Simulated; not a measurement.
**CH₂Al (quartet): wB97M-V, B2PLYP, RPA-PBE over vertical spin and charge gaps and displaced geometries, cc-pVDZ**

Aim: run CH₂Al (quartet) with these functionals over vertical spin and charge gaps and displaced geometries, and hold them against the top wave-function level at the same points.

Computed with an electronic-structure code, Gaussian basis. Level: cc-pVDZ, all electrons in the functionals, frozen cores in the correlation of double hybrids and RPA.

To be run: wB97M-V, B2PLYP, RPA-PBE, at charge 0, quartet; charge 0, doublet; charge 0, sextet; charge 1, triplet; charge 1, quintet; displaced geometry v1; displaced geometry v2.

30 further runs of the same task are left out: 2 for a known fault of the program, 13 that didn't finish, 15 set aside as unsound or not needed.

## Step 1: The geometry

The geometry is a PBE0/def2-TZVP stationary point (not a proven minimum).

4 atoms, charge 0, spin multiplicity 4.

Atoms are counted from 1 here; the program's logs count them from 0.

Bond lengths: Al1–C2 1.925 Å, Al1–H3 1.580 Å, Al1–H4 1.580 Å. Angles: C2–Al1–H3 117.7°, C2–Al1–H4 117.7°, H3–Al1–H4 124.6°.

Coordinates:

```
Al    0.00000    0.00000    0.52763
C     0.00000    0.00000   -1.39723
H     0.00000    1.39900    1.26261
H     0.00000   -1.39900    1.26261
```

No dispersion term is added; wB97M-V holds VV10 nonlocal correlation.

The geometry shown and the zero of energy belong to the point charge 0, quartet. The yardstick, UCCSDT(Q), and other wave-function levels (R restricted, U unrestricted, valence and pair active spaces) come from earlier runs.

## Step 2: wB97M-V, charge 0, quartet

The input, in.yaml:

```yaml
crystal:
  periodic: [false, false, false]
  atoms:
    - {symbol: Al, position_ang: [0.000000, 0.000000, 0.527635]}
    - {symbol: C, position_ang: [0.000000, 0.000000, -1.397228]}
    - {symbol: H, position_ang: [0.000000, 1.398998, 1.262610]}
    - {symbol: H, position_ang: [0.000000, -1.398998, 1.262610]}
basis:
  gaussian: {orbitals: cc-pVDZ}
magnetization: {spin_polarized: true, initial_magnetization: 3}
hamiltonian: {xc: {name: wB97M-V}}
output: {forces: true, orbitals: {seedname: orbitals}}
```

The run is started by

```
> dft run in.yaml --threads 1 --pin off --events-out ev --progress --plain --max-ram 2393MiB
```

Output, shortened:

```text
Functional definition: wB97M-V
  name "wB97M-V"
  cite "Mardirossian & Head-Gordon, J. Chem. Phys. 144, 214110 (2016) doi:10.1063/1.4952647"
  cite "Becke, J. Chem. Phys. 107, 8554 (1997) doi:10.1063/1.475007"
  cite "Vydrov & Van Voorhis, J. Chem. Phys. 133, 244103 (2010) doi:10.1063/1.3521275"
  # Of w^i u^j: cxij and so on, Table III.
[...]
  gx(w, u) = 1 - cx + cx01*u + cx10*w
  gss(w, u) = css00 + css04*u^4 + css10*w + css20*w^2 + css43*w^4*u^3
  gos(w, u) = cos00 + cos10*w + (cos20 + cos21*u)*w^2 + (cos60 + cos61*u)*w^6
[...]
      + integral(e_c_pw_mod_opposite_spin*gos(b97_w_opposite, b97_u_opposite)) + vv10(b, c)
399 factors; integrals over basis functions are off by at most 9.0e-4 eV
145 factors; integrals over basis functions are off by at most 1.3e-5 eV
[...]
mean field -7659.46313717 eV, -281.4800785204 hartree, gradient 2.8e-5 eV, S^2 3.752211; 0 other end points of the search recorded, 0 dependent functions left out
[...]
reference -7659.46318045 eV, -281.4800801109 hartree; 12, 9 occupied and 30, 33 virtual orbitals, 399 factors
Total energy: -7659.46318045 eV, -281.4800801109 hartree
Atom 0 at     0.000000     0.000000     0.527635 Å, force    -0.000000    -0.000000     0.402460 eV/Å
Atom 1 at     0.000000     0.000000    -1.397228 Å, force    -0.000000    -0.000000    -0.351556 eV/Å
Atom 2 at     0.000000     1.398998     1.262610 Å, force     0.000000    -0.008433    -0.025452 eV/Å
Atom 3 at     0.000000    -1.398998     1.262610 Å, force     0.000000     0.008433    -0.025452 eV/Å
Dipole moment:    -0.000000    -0.000000     0.186453 e Å
```

Wall time 10 s (1 thread of Intel Xeon at 2.50GHz, shared host).

From the report: ⟨S²⟩ of the determinant 3.752 (pure quartet: 3.75).

## Step 3: wB97M-V, charge 0, doublet

in.yaml, as its differences from that of step 2:

```diff
@@ -9,4 +9,4 @@
   gaussian: {orbitals: cc-pVDZ}
-magnetization: {spin_polarized: true, initial_magnetization: 3}
+magnetization: {spin_polarized: true, initial_magnetization: 1}
 hamiltonian: {xc: {name: wB97M-V}}
-output: {forces: true, orbitals: {seedname: orbitals}}
+output: {orbitals: {seedname: orbitals}}
```

Launched as before.

Output, shortened:

```text
Functional definition: wB97M-V
  name "wB97M-V"
  cite "Mardirossian & Head-Gordon, J. Chem. Phys. 144, 214110 (2016) doi:10.1063/1.4952647"
  cite "Becke, J. Chem. Phys. 107, 8554 (1997) doi:10.1063/1.475007"
  cite "Vydrov & Van Voorhis, J. Chem. Phys. 133, 244103 (2010) doi:10.1063/1.3521275"
  # Of w^i u^j: cxij and so on, Table III.
[...]
  gx(w, u) = 1 - cx + cx01*u + cx10*w
  gss(w, u) = css00 + css04*u^4 + css10*w + css20*w^2 + css43*w^4*u^3
  gos(w, u) = cos00 + cos10*w + (cos20 + cos21*u)*w^2 + (cos60 + cos61*u)*w^6
[...]
      + integral(e_c_pw_mod_opposite_spin*gos(b97_w_opposite, b97_u_opposite)) + vv10(b, c)
399 factors; integrals over basis functions are off by at most 9.0e-4 eV
145 factors; integrals over basis functions are off by at most 1.3e-5 eV
[...]
mean field -7658.87957151 eV, -281.4586328778 hartree, gradient 4.5e-6 eV, S^2 1.184833; 8 other end points of the search recorded, 0 dependent functions left out
reference -7658.87961477 eV, -281.4586344677 hartree; 11, 10 occupied and 31, 32 virtual orbitals, 399 factors
Total energy: -7658.87961477 eV, -281.4586344677 hartree
```

Wall time 29 s (1 thread of Intel Xeon at 2.50GHz, shared host).

From the report: ⟨S²⟩ of the determinant 1.185 (pure doublet: 0.75).

From charge 0, quartet: +13.5 kcal/mol.

## Step 4: wB97M-V, charge 0, sextet

in.yaml, as its differences from that of step 3:

```diff
@@ -9,4 +9,4 @@
   gaussian: {orbitals: cc-pVDZ}
-magnetization: {spin_polarized: true, initial_magnetization: 1}
+magnetization: {spin_polarized: true, initial_magnetization: 5}
 hamiltonian: {xc: {name: wB97M-V}}
-output: {orbitals: {seedname: orbitals}}
+output: {forces: true, orbitals: {seedname: orbitals}}
```

Same command.

Output, shortened:

```text
Functional definition: wB97M-V
  name "wB97M-V"
  cite "Mardirossian & Head-Gordon, J. Chem. Phys. 144, 214110 (2016) doi:10.1063/1.4952647"
  cite "Becke, J. Chem. Phys. 107, 8554 (1997) doi:10.1063/1.475007"
  cite "Vydrov & Van Voorhis, J. Chem. Phys. 133, 244103 (2010) doi:10.1063/1.3521275"
  # Of w^i u^j: cxij and so on, Table III.
[...]
  gx(w, u) = 1 - cx + cx01*u + cx10*w
  gss(w, u) = css00 + css04*u^4 + css10*w + css20*w^2 + css43*w^4*u^3
  gos(w, u) = cos00 + cos10*w + (cos20 + cos21*u)*w^2 + (cos60 + cos61*u)*w^6
[...]
      + integral(e_c_pw_mod_opposite_spin*gos(b97_w_opposite, b97_u_opposite)) + vv10(b, c)
399 factors; integrals over basis functions are off by at most 9.0e-4 eV
145 factors; integrals over basis functions are off by at most 1.3e-5 eV
[...]
mean field -7653.37850760 eV, -281.2564725082 hartree, gradient 5.1e-5 eV, S^2 8.762964; 0 other end points of the search recorded, 0 dependent functions left out
[...]
reference -7653.37854689 eV, -281.2564739518 hartree; 13, 8 occupied and 29, 34 virtual orbitals, 399 factors
Total energy: -7653.37854689 eV, -281.2564739518 hartree
Atom 0 at     0.000000     0.000000     0.527635 Å, force    -0.000000    -0.000000    -1.142934 eV/Å
Atom 1 at     0.000000     0.000000    -1.397228 Å, force    -0.000000    -0.000000    -1.242762 eV/Å
Atom 2 at     0.000000     1.398998     1.262610 Å, force     0.000000     0.705856     1.192848 eV/Å
Atom 3 at     0.000000    -1.398998     1.262610 Å, force    -0.000000    -0.705856     1.192848 eV/Å
Dipole moment:     0.000000     0.000000     0.465353 e Å
```

Wall time 9 s (1 thread of Intel Xeon at 2.50GHz, shared host).

From the report: ⟨S²⟩ of the determinant 8.763 (pure sextet: 8.75).

From charge 0, quartet: +140.3 kcal/mol.

## Step 5: wB97M-V, charge 1, triplet

in.yaml, as its differences from that of step 4:

```diff
@@ -9,4 +9,5 @@
   gaussian: {orbitals: cc-pVDZ}
-magnetization: {spin_polarized: true, initial_magnetization: 5}
+total_charge: 1
+magnetization: {spin_polarized: true, initial_magnetization: 2}
 hamiltonian: {xc: {name: wB97M-V}}
-output: {forces: true, orbitals: {seedname: orbitals}}
+output: {orbitals: {seedname: orbitals}}
```

Launched as before.

Output, shortened:

```text
Functional definition: wB97M-V
  name "wB97M-V"
  cite "Mardirossian & Head-Gordon, J. Chem. Phys. 144, 214110 (2016) doi:10.1063/1.4952647"
  cite "Becke, J. Chem. Phys. 107, 8554 (1997) doi:10.1063/1.475007"
  cite "Vydrov & Van Voorhis, J. Chem. Phys. 133, 244103 (2010) doi:10.1063/1.3521275"
  # Of w^i u^j: cxij and so on, Table III.
[...]
  gx(w, u) = 1 - cx + cx01*u + cx10*w
  gss(w, u) = css00 + css04*u^4 + css10*w + css20*w^2 + css43*w^4*u^3
  gos(w, u) = cos00 + cos10*w + (cos20 + cos21*u)*w^2 + (cos60 + cos61*u)*w^6
[...]
      + integral(e_c_pw_mod_opposite_spin*gos(b97_w_opposite, b97_u_opposite)) + vv10(b, c)
399 factors; integrals over basis functions are off by at most 9.0e-4 eV
145 factors; integrals over basis functions are off by at most 1.3e-5 eV
[...]
mean field -7649.80138242 eV, -281.1250155823 hartree, gradient 1.2e-5 eV, S^2 2.028903; 4 other end points of the search recorded, 0 dependent functions left out
reference -7649.80142544 eV, -281.1250171631 hartree; 11, 9 occupied and 31, 33 virtual orbitals, 399 factors
Total energy: -7649.80142544 eV, -281.1250171631 hartree
```

Wall time 12 s (1 thread of Intel Xeon at 2.50GHz, shared host).

From the report: ⟨S²⟩ of the determinant 2.029 (pure triplet: 2.00).

From charge 0, quartet: +222.8 kcal/mol.

## Step 6: wB97M-V, charge 1, quintet

in.yaml, as its differences from that of step 5:

```diff
@@ -10,3 +10,3 @@
 total_charge: 1
-magnetization: {spin_polarized: true, initial_magnetization: 2}
+magnetization: {spin_polarized: true, initial_magnetization: 4}
 hamiltonian: {xc: {name: wB97M-V}}
```

Launched as before.

Output, shortened:

```text
Functional definition: wB97M-V
  name "wB97M-V"
  cite "Mardirossian & Head-Gordon, J. Chem. Phys. 144, 214110 (2016) doi:10.1063/1.4952647"
  cite "Becke, J. Chem. Phys. 107, 8554 (1997) doi:10.1063/1.475007"
  cite "Vydrov & Van Voorhis, J. Chem. Phys. 133, 244103 (2010) doi:10.1063/1.3521275"
  # Of w^i u^j: cxij and so on, Table III.
[...]
  gx(w, u) = 1 - cx + cx01*u + cx10*w
  gss(w, u) = css00 + css04*u^4 + css10*w + css20*w^2 + css43*w^4*u^3
  gos(w, u) = cos00 + cos10*w + (cos20 + cos21*u)*w^2 + (cos60 + cos61*u)*w^6
[...]
      + integral(e_c_pw_mod_opposite_spin*gos(b97_w_opposite, b97_u_opposite)) + vv10(b, c)
399 factors; integrals over basis functions are off by at most 9.0e-4 eV
145 factors; integrals over basis functions are off by at most 1.3e-5 eV
[...]
mean field -7647.94925309 eV, -281.0569510850 hartree, gradient 5.0e-5 eV, S^2 6.020755; 0 other end points of the search recorded, 0 dependent functions left out
reference -7647.94929449 eV, -281.0569526062 hartree; 12, 8 occupied and 30, 34 virtual orbitals, 399 factors
Total energy: -7647.94929449 eV, -281.0569526062 hartree
```

Wall time 11 s (1 thread of Intel Xeon at 2.50GHz, shared host).

From the report: ⟨S²⟩ of the determinant 6.021 (pure quintet: 6.00).

From charge 0, quartet: +265.5 kcal/mol.

## Step 7: wB97M-V, displaced geometry v1

The input, in.yaml:

```yaml
crystal:
  periodic: [false, false, false]
  atoms:
    - {symbol: Al, position_ang: [0.000453, 0.004150, 0.532812]}
    - {symbol: C, position_ang: [-0.000380, -0.011993, -1.403204]}
    - {symbol: H, position_ang: [0.047584, 1.446315, 1.214021]}
    - {symbol: H, position_ang: [-0.055193, -1.414495, 1.243823]}
basis:
  gaussian: {orbitals: cc-pVDZ}
magnetization: {spin_polarized: true, initial_magnetization: 3}
hamiltonian: {xc: {name: wB97M-V}}
output: {orbitals: {seedname: orbitals}}
```

Launched as before.

Output, shortened:

```text
Functional definition: wB97M-V
  name "wB97M-V"
  cite "Mardirossian & Head-Gordon, J. Chem. Phys. 144, 214110 (2016) doi:10.1063/1.4952647"
  cite "Becke, J. Chem. Phys. 107, 8554 (1997) doi:10.1063/1.475007"
  cite "Vydrov & Van Voorhis, J. Chem. Phys. 133, 244103 (2010) doi:10.1063/1.3521275"
  # Of w^i u^j: cxij and so on, Table III.
[...]
  gx(w, u) = 1 - cx + cx01*u + cx10*w
  gss(w, u) = css00 + css04*u^4 + css10*w + css20*w^2 + css43*w^4*u^3
  gos(w, u) = cos00 + cos10*w + (cos20 + cos21*u)*w^2 + (cos60 + cos61*u)*w^6
[...]
      + integral(e_c_pw_mod_opposite_spin*gos(b97_w_opposite, b97_u_opposite)) + vv10(b, c)
399 factors; integrals over basis functions are off by at most 8.9e-4 eV
145 factors; integrals over basis functions are off by at most 1.3e-5 eV
[...]
mean field -7659.46069920 eV, -281.4799889265 hartree, gradient 3.0e-5 eV, S^2 3.752195; 0 other end points of the search recorded, 0 dependent functions left out
reference -7659.46074240 eV, -281.4799905143 hartree; 12, 9 occupied and 30, 33 virtual orbitals, 399 factors
Total energy: -7659.46074240 eV, -281.4799905143 hartree
```

Wall time 12 s (1 thread of Intel Xeon at 2.50GHz, shared host).

From the report: ⟨S²⟩ of the determinant 3.752 (pure quartet: 3.75).

From charge 0, quartet: +0.1 kcal/mol.

## Step 8: wB97M-V, displaced geometry v2

The input, in.yaml:

```yaml
crystal:
  periodic: [false, false, false]
  atoms:
    - {symbol: Al, position_ang: [0.050585, 0.000088, 0.523624]}
    - {symbol: C, position_ang: [-0.114289, 0.008462, -1.389645]}
    - {symbol: H, position_ang: [-0.037669, 1.375036, 1.262013]}
    - {symbol: H, position_ang: [0.045440, -1.478229, 1.280226]}
basis:
  gaussian: {orbitals: cc-pVDZ}
magnetization: {spin_polarized: true, initial_magnetization: 3}
hamiltonian: {xc: {name: wB97M-V}}
output: {forces: true, orbitals: {seedname: orbitals}}
```

The command is unchanged.

Output, shortened:

```text
Functional definition: wB97M-V
  name "wB97M-V"
  cite "Mardirossian & Head-Gordon, J. Chem. Phys. 144, 214110 (2016) doi:10.1063/1.4952647"
  cite "Becke, J. Chem. Phys. 107, 8554 (1997) doi:10.1063/1.475007"
  cite "Vydrov & Van Voorhis, J. Chem. Phys. 133, 244103 (2010) doi:10.1063/1.3521275"
  # Of w^i u^j: cxij and so on, Table III.
[...]
  gx(w, u) = 1 - cx + cx01*u + cx10*w
  gss(w, u) = css00 + css04*u^4 + css10*w + css20*w^2 + css43*w^4*u^3
  gos(w, u) = cos00 + cos10*w + (cos20 + cos21*u)*w^2 + (cos60 + cos61*u)*w^6
[...]
      + integral(e_c_pw_mod_opposite_spin*gos(b97_w_opposite, b97_u_opposite)) + vv10(b, c)
399 factors; integrals over basis functions are off by at most 9.5e-4 eV
145 factors; integrals over basis functions are off by at most 1.3e-5 eV
[...]
mean field -7659.40627915 eV, -281.4779890267 hartree, gradient 4.7e-5 eV, S^2 3.752294; 0 other end points of the search recorded, 0 dependent functions left out
[...]
reference -7659.40632240 eV, -281.4779906162 hartree; 12, 9 occupied and 30, 33 virtual orbitals, 399 factors
Total energy: -7659.40632240 eV, -281.4779906162 hartree
Atom 0 at     0.050585     0.000088     0.523624 Å, force    -0.283225    -1.013266     0.752609 eV/Å
Atom 1 at    -0.114289     0.008462    -1.389645 Å, force     0.056266    -0.003848    -0.414911 eV/Å
Atom 2 at    -0.037669     1.375036     1.262013 Å, force     0.110360     0.187221     0.097346 eV/Å
Atom 3 at     0.045440    -1.478229     1.280226 Å, force     0.116598     0.829893    -0.435044 eV/Å
Dipole moment:     0.076705     0.032512     0.172080 e Å
```

Run time: 9.5 s. Hardware: 1 thread of Intel Xeon at 2.50GHz, shared host.

From the report: ⟨S²⟩ of the determinant 3.752 (pure quartet: 3.75).

From charge 0, quartet: +1.3 kcal/mol.

## Step 9: B2PLYP, charge 0, quartet

The input, in.yaml:

```yaml
crystal:
  periodic: [false, false, false]
  atoms:
    - {symbol: Al, position_ang: [0.000000, 0.000000, 0.527635]}
    - {symbol: C, position_ang: [0.000000, 0.000000, -1.397228]}
    - {symbol: H, position_ang: [0.000000, 1.398998, 1.262610]}
    - {symbol: H, position_ang: [0.000000, -1.398998, 1.262610]}
basis:
  gaussian: {orbitals: cc-pVDZ}
magnetization: {spin_polarized: true, initial_magnetization: 3}
hamiltonian: {xc: {name: B2PLYP}}
correlation: {electrons: outside_noble_gas}
```

The command is unchanged.

Output, shortened:

```text
Functional definition: B2PLYP
  name "B2PLYP"
  cite "Grimme, J. Chem. Phys. 124, 034108 (2006) doi:10.1063/1.2148954"
  cite "Becke, Phys. Rev. A 38, 3098 (1988) doi:10.1103/PhysRevA.38.3098"
  cite "Lee, Yang & Parr, Phys. Rev. B 37, 785 (1988) doi:10.1103/PhysRevB.37.785"
[...]
399 factors; integrals over basis functions are off by at most 9.0e-4 eV
[...]
mean field -7654.91200716 eV, -281.3128275772 hartree, gradient 2.0e-6 eV, S^2 3.753389; 0 other end points of the search recorded, 0 dependent functions left out
6 core orbitals not correlated: weight in the atoms' cores, before any rotation towards them, 1.000 or more for the frozen orbitals, at most 0.000 for the correlated occupied ones
reference -7654.91214372 eV, -281.3128325959 hartree; 6, 3 occupied and 30, 33 virtual orbitals, 399 factors
second order -4.25808716 eV of doubles, -0.00000000 eV of singles
Total energy: -7656.06182725 eV, -281.3550826865 hartree
```

It took 3.4 s on 1 thread of Intel Xeon at 2.50GHz, shared host.

From the report: ⟨S²⟩ of the determinant 3.753 (pure quartet: 3.75).

## Step 10: B2PLYP, charge 0, doublet

in.yaml, as its differences from that of step 9:

```diff
@@ -9,3 +9,3 @@
   gaussian: {orbitals: cc-pVDZ}
-magnetization: {spin_polarized: true, initial_magnetization: 3}
+magnetization: {spin_polarized: true, initial_magnetization: 1}
 hamiltonian: {xc: {name: B2PLYP}}
```

The command is unchanged.

Output, shortened:

```text
Functional definition: B2PLYP
  name "B2PLYP"
  cite "Grimme, J. Chem. Phys. 124, 034108 (2006) doi:10.1063/1.2148954"
  cite "Becke, Phys. Rev. A 38, 3098 (1988) doi:10.1103/PhysRevA.38.3098"
  cite "Lee, Yang & Parr, Phys. Rev. B 37, 785 (1988) doi:10.1103/PhysRevB.37.785"
[...]
399 factors; integrals over basis functions are off by at most 9.0e-4 eV
[...]
mean field -7654.42816503 eV, -281.2950467072 hartree, gradient 5.2e-6 eV, S^2 1.495545; 10 other end points of the search recorded, 0 dependent functions left out
6 core orbitals not correlated: weight in the atoms' cores, before any rotation towards them, 1.000 or more for the frozen orbitals, at most 0.000 for the correlated occupied ones
reference -7654.42829950 eV, -281.2950516488 hartree; 5, 4 occupied and 31, 32 virtual orbitals, 399 factors
second order -4.31342279 eV of doubles, -0.00000000 eV of singles
Total energy: -7655.59292365 eV, -281.3378507971 hartree
```

Wall time 17 s (1 thread of Intel Xeon at 2.50GHz, shared host).

From the report: ⟨S²⟩ of the determinant 1.496 (pure doublet: 0.75). The determinant is far from a pure spin state, so its energy mixes those of several spin states (harmless only where they are near-degenerate, as at dissociation).

From charge 0, quartet: +10.8 kcal/mol.

## Step 11: B2PLYP, charge 0, sextet

in.yaml, as its differences from that of step 10:

```diff
@@ -9,3 +9,3 @@
   gaussian: {orbitals: cc-pVDZ}
-magnetization: {spin_polarized: true, initial_magnetization: 1}
+magnetization: {spin_polarized: true, initial_magnetization: 5}
 hamiltonian: {xc: {name: B2PLYP}}
```

The command is unchanged.

Output, shortened:

```text
Functional definition: B2PLYP
  name "B2PLYP"
  cite "Grimme, J. Chem. Phys. 124, 034108 (2006) doi:10.1063/1.2148954"
  cite "Becke, Phys. Rev. A 38, 3098 (1988) doi:10.1103/PhysRevA.38.3098"
  cite "Lee, Yang & Parr, Phys. Rev. B 37, 785 (1988) doi:10.1103/PhysRevB.37.785"
[...]
399 factors; integrals over basis functions are off by at most 9.0e-4 eV
[...]
mean field -7649.00654430 eV, -281.0958058201 hartree, gradient 2.6e-6 eV, S^2 8.772875; 4 other end points of the search recorded, 0 dependent functions left out
6 core orbitals not correlated: weight in the atoms' cores, before any rotation towards them, 1.000 or more for the frozen orbitals, at most 0.000 for the correlated occupied ones
reference -7649.00669330 eV, -281.0958112959 hartree; 7, 2 occupied and 29, 34 virtual orbitals, 399 factors
second order -4.14392890 eV of doubles, -0.00000000 eV of singles
Total energy: -7650.12555410 eV, -281.1369286719 hartree
```

It took 3.5 s on 1 thread of Intel Xeon at 2.50GHz, shared host.

From the report: ⟨S²⟩ of the determinant 8.773 (pure sextet: 8.75).

From charge 0, quartet: +136.9 kcal/mol.

## Step 12: B2PLYP, charge 1, triplet

in.yaml, as its differences from that of step 11:

```diff
@@ -9,3 +9,4 @@
   gaussian: {orbitals: cc-pVDZ}
-magnetization: {spin_polarized: true, initial_magnetization: 5}
+total_charge: 1
+magnetization: {spin_polarized: true, initial_magnetization: 2}
 hamiltonian: {xc: {name: B2PLYP}}
```

Launched as before.

Output, shortened:

```text
Functional definition: B2PLYP
  name "B2PLYP"
  cite "Grimme, J. Chem. Phys. 124, 034108 (2006) doi:10.1063/1.2148954"
  cite "Becke, Phys. Rev. A 38, 3098 (1988) doi:10.1103/PhysRevA.38.3098"
  cite "Lee, Yang & Parr, Phys. Rev. B 37, 785 (1988) doi:10.1103/PhysRevB.37.785"
[...]
399 factors; integrals over basis functions are off by at most 9.0e-4 eV
[...]
mean field -7645.42442693 eV, -280.9641654351 hartree, gradient 3.8e-6 eV, S^2 2.008861; 6 other end points of the search recorded, 0 dependent functions left out
6 core orbitals not correlated: weight in the atoms' cores, before any rotation towards them, 1.000 or more for the frozen orbitals, at most 0.000 for the correlated occupied ones
reference -7645.42456696 eV, -280.9641705809 hartree; 5, 3 occupied and 31, 33 virtual orbitals, 399 factors
second order -3.97438339 eV of doubles, -0.00000000 eV of singles
Total energy: -7646.49765048 eV, -281.0036056727 hartree
```

It took 6.5 s on 1 thread of Intel Xeon at 2.50GHz, shared host.

From the report: ⟨S²⟩ of the determinant 2.009 (pure triplet: 2.00).

From charge 0, quartet: +220.6 kcal/mol.

(Part 1 of 2 ends here.)
